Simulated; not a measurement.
Here is the system:

InAs:
Space group F-43m (No. 216); a = 6.1865 Å, b = 6.1865 Å, c = 6.1865 Å, α = 90.00°, β = 90.00°, γ = 90.00°

```
atom  site  symmetry       x       y       z
----  ----  --------  ------  ------  ------
As      4c      -43m  0.2500  0.2500  0.2500
In      4a      -43m  0.0000  0.0000  0.0000
```
(The calculation used a cell of 2 atoms; values per cell refer to that cell.)

This is the PBE-relaxed structure.

### Question
All from PBE (plane waves, PAW), unless another level is named. Give the electronic character.

### Answer
no gap, with almost no states at the Fermi level (zero-gap or semimetallic).

### Question
And the formation energy from the elements (no fitted shifts)?

### Answer
-0.24 eV/atom.

The PBE relaxation kept the symmetry of its start. The measured gap is 0.44 eV (E0, Γ; static lattice; as given in arXiv:2302.06325), which this level misses. The references are the lowest solids computed at this level, not always the standard phases. Scalar-relativistic: spin–orbit coupling is off unless named, which matters more the heavier the elements.

Potentials: the later of the program's two PAW sets.
